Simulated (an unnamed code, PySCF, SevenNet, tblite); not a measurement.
Equilibrium lattice constant a of zinc-blende GaP: levels of theory against measurement

Reference value: 5.439 Å (measured, static lattice: zero-point anharmonic expansion removed; as tabulated in Mejia-Rodriguez and Trickey (2018), arXiv:1807.09216).

```
level (code)              value (Å)
---------------------  ------------
GFN2-xTB (tblite)             5.687
SevenNet-0                    5.508
LDA (unnamed code)                    [?]
PBE (unnamed code)                  5.506
PBE-D3(BJ) (unnamed code)             [?]
r²SCAN+rVV10 (unnamed code)         5.436
r²SCAN0 (unnamed code)              5.434
Hartree–Fock (unnamed code)           [?]
MP2 (PySCF)            5.493 ± 0.02
```

Problem. Fill in the missing entries.

Solution. 
- LDA (unnamed code), value (Å): 5.391
- PBE-D3(BJ) (unnamed code), value (Å): 5.446
- Hartree–Fock (unnamed code), value (Å): 5.548

Errors against the reference: GFN2-xTB +4.56 %, SevenNet-0 +1.27 %, LDA -0.88 %, PBE +1.23 %, PBE-D3(BJ) +0.13 %, r²SCAN+rVV10 -0.06 %, r²SCAN0 -0.09 %, Hartree–Fock +2.00 %, MP2 +0.99 %.

Once the reference is moved by up to 0.10 % (a margin picked here for doubts on the reference and the settings) and values within 0.10 % count as equal, the nearest can be r²SCAN+rVV10 (-0.06 %), r²SCAN0 (-0.09 %) or PBE-D3(BJ) (+0.13 %). Farthest off among them: GFN2-xTB (+4.56 %). Within 0.3 %: PBE-D3(BJ), r²SCAN+rVV10, r²SCAN0.

A ± on a computed value is a rough bar: the spread of its extrapolation, a floor set from checks against published values, or a statistical error. MP2: the Ga 3d shell is left out of the correlation, and the bar does not cover frozen-core and pseudopotential errors, so the miss is not MP2's alone. GFN2-xTB: the method was fitted mainly to molecules. GFN2-xTB: the run uses a supercell at the zone centre in place of a k mesh. Cutoffs and k meshes differ between the levels. The unnamed code's density-functional and Hartree–Fock values are scalar-relativistic unless marked +SOC, with PAW data made under PBE.

Machine-learned potentials (SevenNet-0) are trained on DFT data: a solid inside that data is no test of them.

Differences are worked out from the printed values.
